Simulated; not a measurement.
**CHAlO (singlet): one geometry, many settings**

What do other methods and options give for CHAlO (singlet) at this geometry, and how long do they take?

Computed with an electronic-structure code, Gaussian basis. Level: the settings change from run to run.

24 further runs of the same task are left out: 5 that didn't finish, 19 set aside as unsound or not needed. Runs told in other sessions of the task aren't counted.

## 1. The geometry

The geometry is a PBE0/def2-TZVP stationary point (not a proven minimum) of the parent state, kept for this charge and spin.

4 atoms, charge 0, spin multiplicity 1.

Atoms are counted from 1 here; the program's logs count them from 0.

Bond lengths: Al1–C2 1.933 Å, C2–O3 1.306 Å, O3–H4 0.968 Å. Angles: Al1–C2–O3 167.9°, C2–O3–H4 112.4°.

Geometry (Å):

| atom | x (Å) | y (Å) | z (Å) |
| --- | --- | --- | --- |
| Al1 | 0.00000 | -0.16262 | 2.22010 |
| C2 | -0.00003 | -0.07568 | 0.28896 |
| O3 | 0.00000 | -0.29177 | -0.99868 |
| H4 | 0.00003 | 0.53006 | -1.51038 |

## 2. HF/cc-pVDZ

in.yaml reads:

```yaml
crystal:
  periodic: [false, false, false]
  atoms:
    - {symbol: Al, position_ang: [0.000001, -0.162615, 2.220099]}
    - {symbol: C, position_ang: [-0.000032, -0.075678, 0.288964]}
    - {symbol: O, position_ang: [0.000003, -0.291771, -0.998684]}
    - {symbol: H, position_ang: [0.000028, 0.530064, -1.510380]}
basis:
  gaussian: {orbitals: cc-pVDZ}
magnetization: {spin_polarized: false}
hamiltonian: {xc: hf}
scf: {lower_state_search: off}
output: {orbitals: {seedname: orbitals}}
```

The run is started by

```
$ dft run in.yaml --threads 1 --pin off --events-out ev --progress --plain --max-ram 2393MiB
```

Output:

```text
Functional definition: HF
  name "HF"
  cite "Fock, Z. Phys. 61, 126 (1930) doi:10.1007/BF01340294"
  parent pbe
  exchange = exact_x
  correlation = 0
these checks for a lower state are left out or cut short: stability, starts, cluster_reference, orbital_swaps, neighbouring_geometries, increment
488 factors; integrals over basis functions are off by at most 1.1e-3 eV
mean field evaluation 1: about -9661.4852 eV, gradient 1.9e1 eV
mean field evaluation 2: about -9661.4882 eV, gradient 1.9e1 eV
mean field evaluation 4: about -9662.6010 eV, gradient 3.1e0 eV
mean field evaluation 8: about -9662.6469 eV, gradient 1.4e-1 eV
mean field -9662.64708793 eV, -355.0957309039 hartree, gradient 2.7e-6 eV, S^2 0.000000; 0 other end points of the search recorded, 0 dependent functions left out
reference -9662.64708793 eV, -355.0957309039 hartree; 14, 14 occupied and 37, 37 virtual orbitals, 488 factors
Total energy: -9662.64708793 eV, -355.0957309039 hartree
Checks for a lower state left out: stability, starts, cluster_reference, orbital_swaps, neighbouring_geometries, increment
```

Wall time 0.12 s (1 thread of AMD EPYC 9R45, shared host).

## 3. MP2 on RHF/cc-pVDZ

in.yaml: that of step 2 with these lines changed.

```diff
@@ -10,4 +10,4 @@
 magnetization: {spin_polarized: false}
-hamiltonian: {xc: hf}
-scf: {lower_state_search: off}
-output: {orbitals: {seedname: orbitals}}
+correlation: {method: mp2, electrons: outside_noble_gas}
+accuracy: high
+output: {forces: true}
```

Launched as before.

Output:

```text
Functional definition: HF
  name "HF"
  cite "Fock, Z. Phys. 61, 126 (1930) doi:10.1007/BF01340294"
  parent pbe
  exchange = exact_x
  correlation = 0
1043 factors; integrals over basis functions are off by at most 3.3e-9 eV
mean field evaluation 1: about -9661.4840 eV, gradient 1.9e1 eV
mean field evaluation 2: about -9661.4880 eV, gradient 1.9e1 eV
mean field evaluation 4: about -9662.6011 eV, gradient 3.1e0 eV
mean field evaluation 8: about -9662.6469 eV, gradient 1.4e-1 eV
mean field evaluation 16: about -9662.5407 eV, gradient 2.3e0 eV
mean field evaluation 32: about -9660.9501 eV, gradient 5.6e0 eV
mean field -9662.64715271 eV, -355.0957332845 hartree, gradient 1.7e-8 eV, S^2 0.000000; 5 other end points of the search recorded, 0 dependent functions left out; unrestricted orbitals would lower it
7 core orbitals not correlated: weight in the atoms' cores, before any rotation towards them, 1.000 or more for the frozen orbitals, at most 0.000 for the correlated occupied ones
reference -9662.64715271 eV, -355.0957332845 hartree; 7, 7 occupied and 37, 37 virtual orbitals, 1043 factors
second order -9.35890737 eV of doubles, -0.00000000 eV of singles
the calculation of the forces begins
Total energy: -9672.00606008 eV, -355.4396667867 hartree
Atom 0 at     0.000001    -0.162615     2.220099 Å, force     0.000003     0.002836     0.612886 eV/Å
Atom 1 at    -0.000032    -0.075678     0.288964 Å, force     0.000043    -0.021236    -1.758510 eV/Å
Atom 2 at     0.000003    -0.291771    -0.998684 Å, force    -0.000058    -0.734697     1.270626 eV/Å
Atom 3 at     0.000028     0.530064    -1.510380 Å, force     0.000012     0.753097    -0.125002 eV/Å
Dipole moment:    -0.000003     0.198080    -0.685780 e Å
```

It took 0.78 s on 1 thread of AMD EPYC 9R45, shared host.

## 4. MRCISD+Q(2,3)/STO-3G

in.yaml: that of step 3 with these lines changed.

```diff
@@ -8,6 +8,5 @@
 basis:
-  gaussian: {orbitals: cc-pVDZ}
-magnetization: {spin_polarized: false}
-correlation: {method: mp2, electrons: outside_noble_gas}
+  gaussian: {orbitals: STO-3G}
+hamiltonian: {pseudopotentials: {relativity: scalar}}
+correlation: {method: fic_mrcisd_q, electrons: all, active_space: {window: {electrons: 2, orbitals: 3}}}
 accuracy: high
-output: {forces: true}
```

Same command.

Output:

```text
Functional definition: HF
  name "HF"
  cite "Fock, Z. Phys. 61, 126 (1930) doi:10.1007/BF01340294"
  parent pbe
  exchange = exact_x
  correlation = 0
347 factors; integrals over basis functions are off by at most 2.5e-8 eV
mean field evaluation 1: about -9550.5638 eV, gradient 1.4e1 eV
mean field evaluation 2: about -9550.6561 eV, gradient 1.3e1 eV
mean field evaluation 4: about -9551.5468 eV, gradient 1.3e0 eV
mean field evaluation 8: about -9551.5638 eV, gradient 2.7e-2 eV
mean field evaluation 16: about -9551.4345 eV, gradient 1.4e0 eV
mean field evaluation 32: about -9551.5449 eV, gradient 1.8e0 eV
mean field -9551.56377504 eV, -351.0134944504 hartree, gradient 1.7e-8 eV, S^2 0.000000; 4 other end points of the search recorded, 0 dependent functions left out; unrestricted orbitals would lower it
reference -9551.56377504 eV, -351.0134944504 hartree; 14, 14 occupied and 6, 6 virtual orbitals, 347 factors
state -9552.21581365 eV, -351.0374564271 hartree
contracted CI cycle   1: correlation 0.00000000 eV, 0.0000000000 hartree, residual 1.37e1 eV
contracted CI cycle   2: correlation -2.78913203 eV, -0.1024987116 hartree, residual 2.97e0 eV
contracted CI cycle   3: correlation -3.05807405 eV, -0.1123821484 hartree, residual 1.21e0 eV
contracted CI cycle   4: correlation -3.09662813 eV, -0.1137989847 hartree, residual 5.06e-1 eV
contracted CI cycle   5: correlation -3.10224420 eV, -0.1140053715 hartree, residual 2.05e-1 eV
contracted CI cycle   6: correlation -3.10361764 eV, -0.1140558447 hartree, residual 1.15e-1 eV
contracted CI cycle   7: correlation -3.10427092 eV, -0.1140798521 hartree, residual 1.04e-1 eV
contracted CI cycle   8: correlation -3.10453987 eV, -0.1140897359 hartree, residual 4.97e-2 eV
contracted CI cycle   9: correlation -3.10459233 eV, -0.1140916638 hartree, residual 1.90e-2 eV
contracted CI cycle  10: correlation -3.10460005 eV, -0.1140919475 hartree, residual 8.07e-3 eV
contracted CI cycle  11: correlation -3.10460154 eV, -0.1140920024 hartree, residual 3.39e-3 eV
contracted CI cycle  12: correlation -3.10460179 eV, -0.1140920114 hartree, residual 1.20e-3 eV
contracted CI cycle  13: correlation -3.10460182 eV, -0.1140920125 hartree, residual 4.08e-4 eV
contracted CI cycle  14: correlation -3.10460182 eV, -0.1140920126 hartree, residual 2.01e-4 eV
contracted CI cycle  15: correlation -3.10460182 eV, -0.1140920127 hartree, residual 1.04e-4 eV
contracted CI cycle  16: correlation -3.10460182 eV, -0.1140920127 hartree, residual 4.35e-5 eV
contracted CI cycle  17: correlation -3.10460182 eV, -0.1140920127 hartree, residual 1.57e-5 eV
contracted CI cycle  18: correlation -3.10460182 eV, -0.1140920127 hartree, residual 5.13e-6 eV
state -9552.21581365 eV, -351.0374564271 hartree; corrected -9555.59534941 eV, -351.1616520756 hartree
state -9551.91343588 eV, -351.0263442492 hartree
contracted CI cycle   1: correlation 0.00000000 eV, 0.0000000000 hartree, residual 1.37e1 eV
contracted CI cycle   2: correlation -2.96050982 eV, -0.1087967292 hartree, residual 3.41e0 eV
contracted CI cycle   3: correlation -3.29362023 eV, -0.1210383110 hartree, residual 1.41e0 eV
contracted CI cycle   4: correlation -3.34407663 eV, -0.1228925496 hartree, residual 6.31e-1 eV
contracted CI cycle   5: correlation -3.35293712 eV, -0.1232181666 hartree, residual 2.83e-1 eV
contracted CI cycle   6: correlation -3.35553706 eV, -0.1233137125 hartree, residual 1.95e-1 eV
contracted CI cycle   7: correlation -3.35713376 eV, -0.1233723900 hartree, residual 1.79e-1 eV
contracted CI cycle   8: correlation -3.35805643 eV, -0.1234062975 hartree, residual 9.54e-2 eV
contracted CI cycle   9: correlation -3.35827636 eV, -0.1234143798 hartree, residual 4.18e-2 eV
contracted CI cycle  10: correlation -3.35831364 eV, -0.1234157498 hartree, residual 1.64e-2 eV
contracted CI cycle  11: correlation -3.35831930 eV, -0.1234159578 hartree, residual 6.10e-3 eV
contracted CI cycle  12: correlation -3.35832022 eV, -0.1234159917 hartree, residual 3.12e-3 eV
contracted CI cycle  13: correlation -3.35832052 eV, -0.1234160026 hartree, residual 2.13e-3 eV
contracted CI cycle  14: correlation -3.35832065 eV, -0.1234160077 hartree, residual 1.40e-3 eV
contracted CI cycle  15: correlation -3.35832071 eV, -0.1234160096 hartree, residual 6.69e-4 eV
contracted CI cycle  16: correlation -3.35832071 eV, -0.1234160099 hartree, residual 2.42e-4 eV
contracted CI cycle  17: correlation -3.35832072 eV, -0.1234160100 hartree, residual 8.91e-5 eV
contracted CI cycle  18: correlation -3.35832072 eV, -0.1234160100 hartree, residual 3.53e-5 eV
contracted CI cycle  19: correlation -3.35832072 eV, -0.1234160100 hartree, residual 1.25e-5 eV
contracted CI cycle  20: correlation -3.35832072 eV, -0.1234160100 hartree, residual 4.86e-6 eV
contracted CI cycle  21: correlation -3.35832072 eV, -0.1234160100 hartree, residual 2.04e-6 eV
state -9551.91343588 eV, -351.0263442492 hartree; corrected -9555.62849991 eV, -351.1628703342 hartree
state -9551.91343588 eV, -351.0263442492 hartree; corrected -9555.62849991 eV, -351.1628703342 hartree
state -9551.91474963 eV, -351.0263925287 hartree
contracted CI cycle   1: correlation 0.00000000 eV, 0.0000000000 hartree, residual 1.38e1 eV
contracted CI cycle   2: correlation -3.03577475 eV, -0.1115626643 hartree, residual 3.15e0 eV
contracted CI cycle   3: correlation -3.30804783 eV, -0.1215685154 hartree, residual 1.18e0 eV
contracted CI cycle   4: correlation -3.34099601 eV, -0.1227793386 hartree, residual 4.03e-1 eV
contracted CI cycle   5: correlation -3.34476073 eV, -0.1229176895 hartree, residual 1.42e-1 eV
contracted CI cycle   6: correlation -3.34525757 eV, -0.1229359480 hartree, residual 5.01e-2 eV
contracted CI cycle   7: correlation -3.34532254 eV, -0.1229383359 hartree, residual 2.16e-2 eV
contracted CI cycle   8: correlation -3.34533478 eV, -0.1229387855 hartree, residual 9.51e-3 eV
contracted CI cycle   9: correlation -3.34533728 eV, -0.1229388774 hartree, residual 4.54e-3 eV
contracted CI cycle  10: correlation -3.34533782 eV, -0.1229388974 hartree, residual 1.80e-3 eV
contracted CI cycle  11: correlation -3.34533789 eV, -0.1229389001 hartree, residual 6.37e-4 eV
contracted CI cycle  12: correlation -3.34533790 eV, -0.1229389004 hartree, residual 2.21e-4 eV
contracted CI cycle  13: correlation -3.34533791 eV, -0.1229389005 hartree, residual 8.92e-5 eV
contracted CI cycle  14: correlation -3.34533791 eV, -0.1229389005 hartree, residual 3.31e-5 eV
contracted CI cycle  15: correlation -3.34533791 eV, -0.1229389005 hartree, residual 1.39e-5 eV
contracted CI cycle  16: correlation -3.34533791 eV, -0.1229389005 hartree, residual 6.57e-6 eV
state -9551.91474963 eV, -351.0263925287 hartree; corrected -9555.57299781 eV, -351.1608306696 hartree
state -9551.91343588 eV, -351.0263442492 hartree; corrected -9555.62849991 eV, -351.1628703342 hartree
WARN: the results are in doubt because another end's mean lies 0.302 eV lower, and its corrected mean 0.033 eV higher
Total energy: -9555.62849991 eV, -351.1628703342 hartree
Relativity: scalar
In doubt: another end's mean lies 0.302 eV lower, and its corrected mean 0.033 eV higher
```

It took 0.54 s on 1 thread of AMD EPYC 9R45, shared host.

From the report: 9 determinants; active occupations 1.98, 0.02, 0.01. Mind the lines of doubt at the end of the log.

(Continued in part 2 of 2.)
